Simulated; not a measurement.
# BSiH2 (doublet): from Hartree-Fock to the top rungs at distance Si1–H4 = 2.027 Å, cc-pVDZ, part 2 of 2

Gaussian basis; cc-pVDZ, core rule «outside noble gas», up to 6 orbitals frozen.

## Step 11: CASSCF and MRCISD+Q, 9 electrons in 10 orbitals

Contents of in.yaml:

```yaml
crystal:
  periodic: [false, false, false]
  atoms:
    - {symbol: Si, position_ang: [-0.091866, -0.010424, 0.490786]}
    - {symbol: B, position_ang: [0.081608, -0.010425, -1.455358]}
    - {symbol: H, position_ang: [0.702909, -1.217262, 0.896204]}
    - {symbol: H, position_ang: [0.981547, 1.619516, 1.038335]}
basis:
  gaussian: {orbitals: cc-pVDZ}
magnetization: {spin_polarized: false, initial_magnetization: 1}
correlation: {method: fic_mrcisd_q, electrons: outside_noble_gas, active_space: {window: {electrons: 9, orbitals: 10}, shells: [{species: B, l: s, shell: 2}, {species: B, l: p, shell: 2}, {species: H, l: s, shell: 1}, {species: Si, l: s, shell: 3}, {species: Si, l: p, shell: 3}]}}
```

On the command line:

```bash
> dft run in.yaml --threads 1 --pin off --events-out ev --progress --plain --max-ram 2393MiB
```

The log of the run, cut to the lines that bear on the results:

```text
Functional definition: HF
  name "HF"
  cite "Fock, Z. Phys. 61, 126 (1930) doi:10.1007/BF01340294"
  parent pbe
[...]
797 factors; integrals over basis functions are off by at most 1.8e-7 eV
[...]
mean field -8559.28779510 eV, -314.5480247764 hartree, gradient 2.0e-6 eV, S^2 0.750000; 5 other end points of the search recorded, 0 dependent functions left out
reference -8559.28779510 eV, -314.5480247764 hartree; 11, 10 occupied and 31, 32 virtual orbitals, 797 factors
state -8562.32449706 eV, -314.6596215149 hartree
contracted CI cycle   1: correlation 0.00000000 eV, 0.0000000000 hartree, residual 1.14e1 eV
contracted CI cycle   2: correlation -2.55090503 eV, -0.0937440310 hartree, residual 2.43e0 eV
contracted CI cycle   3: correlation -2.65934435 eV, -0.0977291022 hartree, residual 4.90e-1 eV
contracted CI cycle   4: correlation -2.66384005 eV, -0.0978943164 hartree, residual 1.15e-1 eV
contracted CI cycle   5: correlation -2.66407660 eV, -0.0979030093 hartree, residual 2.72e-2 eV
contracted CI cycle   6: correlation -2.66409016 eV, -0.0979035078 hartree, residual 6.59e-3 eV
contracted CI cycle   7: correlation -2.66409093 eV, -0.0979035358 hartree, residual 1.54e-3 eV
contracted CI cycle   8: correlation -2.66409097 eV, -0.0979035374 hartree, residual 3.54e-4 eV
state -8562.32449706 eV, -314.6596215149 hartree; corrected -8565.15503075 eV, -314.7636417094 hartree
Total energy: -8565.15503075 eV, -314.7636417094 hartree
Checks for a lower state left out: starts, orbital_swaps
```

Wall time 17 s (1 thread of Arm Neoverse V1, shared host); peak memory 0.81 GiB.

From the report: 52,920 determinants; active occupations 1.98, 1.95, 1.90, 1.83, 1.01, 0.16, 0.08, 0.04, 0.02, 0.02.

## Step 12: CASSCF and NEVPT2, 9 electrons in 10 orbitals

Contents of in.yaml:

```yaml
crystal:
  periodic: [false, false, false]
  atoms:
    - {symbol: Si, position_ang: [-0.091866, -0.010424, 0.490786]}
    - {symbol: B, position_ang: [0.081608, -0.010425, -1.455358]}
    - {symbol: H, position_ang: [0.702909, -1.217262, 0.896204]}
    - {symbol: H, position_ang: [0.981547, 1.619516, 1.038335]}
basis:
  gaussian: {orbitals: cc-pVDZ}
magnetization: {spin_polarized: false, initial_magnetization: 1}
correlation: {method: sc_nevpt2, electrons: outside_noble_gas, active_space: {window: {electrons: 9, orbitals: 10}, shells: [{species: B, l: s, shell: 2}, {species: B, l: p, shell: 2}, {species: H, l: s, shell: 1}, {species: Si, l: s, shell: 3}, {species: Si, l: p, shell: 3}]}}
```

Launched as before.

The log of the run:

```text
Functional definition: HF
  name "HF"
  cite "Fock, Z. Phys. 61, 126 (1930) doi:10.1007/BF01340294"
  parent pbe
  exchange = exact_x
  correlation = 0
797 factors; integrals over basis functions are off by at most 1.8e-7 eV
mean field evaluation 1: about -8558.2109 eV, gradient 9.5e0 eV
mean field evaluation 2: about -8558.2310 eV, gradient 9.5e0 eV
mean field evaluation 4: about -8559.1411 eV, gradient 1.9e0 eV
mean field evaluation 8: about -8559.2369 eV, gradient 6.9e-1 eV
mean field evaluation 16: about -8559.2878 eV, gradient 3.3e-5 eV
mean field evaluation 32: about -8559.0690 eV, gradient 3.2e-3 eV
mean field -8559.28779510 eV, -314.5480247764 hartree, gradient 2.0e-6 eV, S^2 0.750000; 5 other end points of the search recorded, 0 dependent functions left out
reference -8559.28779510 eV, -314.5480247764 hartree; 11, 10 occupied and 31, 32 virtual orbitals, 797 factors
state -8562.32449706 eV, -314.6596215149 hartree
state -8562.32449706 eV, -314.6596215149 hartree; corrected -8564.42785421 eV, -314.7369184644 hartree
Total energy: -8564.42785421 eV, -314.7369184644 hartree
Checks for a lower state left out: starts, orbital_swaps
```

Wall time 10 s (1 thread of Arm Neoverse V1, shared host).

From the report: 52,920 determinants; active occupations 1.98, 1.95, 1.90, 1.83, 1.01, 0.16, 0.08, 0.04, 0.02, 0.02.

## Step 13: Natural occupations

Natural occupations of the CASSCF valence state about the gap (report; correlated orbitals 1 to 10): 1.980, 1.955, 1.901, 1.832, 1.007, 0.161, 0.081, 0.039, 0.023, 0.022. The count of effectively unpaired electrons, Σ n²(2 − n)², is 1.26; a single determinant of this spin has 1.

## Step 14: All levels against the top one

The yardstick is RCCSDT(Q), where the cluster series has nearly closed. Rows without a time come out of other runs: HF, MP2 and CCSD of CCSD(T), CCSDT of CCSDT(Q), CASSCF and MRCISD of the multireference runs.

Differences are taken before rounding.

```csv
method,energy from the lowest RHF (kJ/mol),from RCCSDT(Q) (kJ/mol),time
RHF,0.0,+569.4,
RMP2,-418.2,+151.2,
UMP2,-406.5,+162.8,
CISD,-482.9,+86.5,1.5 s
RCCSD,-533.2,+36.2,
UCCSD,-532.5,+36.9,
RCCSD(T),-561.6,+7.7,4.4 s
UCCSD(T),-560.4,+8.9,6.5 s
BCCD(T),-561.0,+8.3,5.5 s
RCCSDT,-567.3,+2.0,
UCCSDT,-567.2,+2.1,
RCCSDT(Q),-569.4,0,31 s
UCCSDT(Q),-569.8,-0.4,36 s
CASSCF pair,-88.3,+481.1,
NEVPT2 pair,-432.5,+136.9,0.75 s
MRCISD pair,-504.1,+65.3,
MRCISD+Q pair,-556.5,+12.9,0.96 s
CASSCF valence,-293.0,+276.4,
NEVPT2 valence,-495.9,+73.4,10 s
MRCISD valence,-550.0,+19.3,
MRCISD+Q valence,-566.1,+3.3,17 s
```

Among the levels timed on like hardware and quicker than the yardstick, those that no quicker one beats, quickest first: NEVPT2 pair (0.75 s, +136.9 kJ/mol); MRCISD+Q pair (0.96 s, +12.9 kJ/mol); RCCSD(T) (4.4 s, +7.7 kJ/mol); MRCISD+Q valence (17 s, +3.3 kJ/mol).

Left out of the table: UHF (another determinant or state than the rows shown).

## Step 15: Outcome

This closing draws on all 2 parts.

| quantity | value |
| --- | --- |
| RCCSDT(Q) below the RHF energy | -5.9011 eV |
| RMP2 from RCCSDT(Q) | +151.2 kJ/mol |
| UMP2 from RCCSDT(Q) | +162.8 kJ/mol |
| RCCSD from RCCSDT(Q) | +36.2 kJ/mol |
| RCCSD(T) from RCCSDT(Q) | +7.7 kJ/mol |
| UCCSD(T) from RCCSDT(Q) | +8.9 kJ/mol |
| UCCSDT(Q) from RCCSDT(Q) | -0.4 kJ/mol |
| NEVPT2 pair from RCCSDT(Q) | +136.9 kJ/mol |
| MRCISD+Q pair from RCCSDT(Q) | +12.9 kJ/mol |
| NEVPT2 valence from RCCSDT(Q) | +73.4 kJ/mol |
| levels within 1 kcal/mol (43 meV) | RCCSDT, UCCSDT, UCCSDT(Q), MRCISD+Q valence |
| T1 diagnostic | 0.049 |
| effectively unpaired electrons | 1.26 |

RCCSD(T) misses by +7.7 kJ/mol, 1.4 % of the correlation energy. The occupations show some static correlation. Of the multireference levels listed MRCISD+Q valence comes nearest in total energy (+3.3 kJ/mol), which doesn't show that its space is the better one. These misses are within one basis, not against nature; the frozen cores of restricted and unrestricted runs differ, which can shift their rows.

MRCISD+Q valence reaches 3.3 kJ/mol from the reference in 17 s, where RCCSDT(Q) took 31 s; the quickest level in the cost chart, NEVPT2 pair, takes 0.75 s and misses by 136.9 kJ/mol.
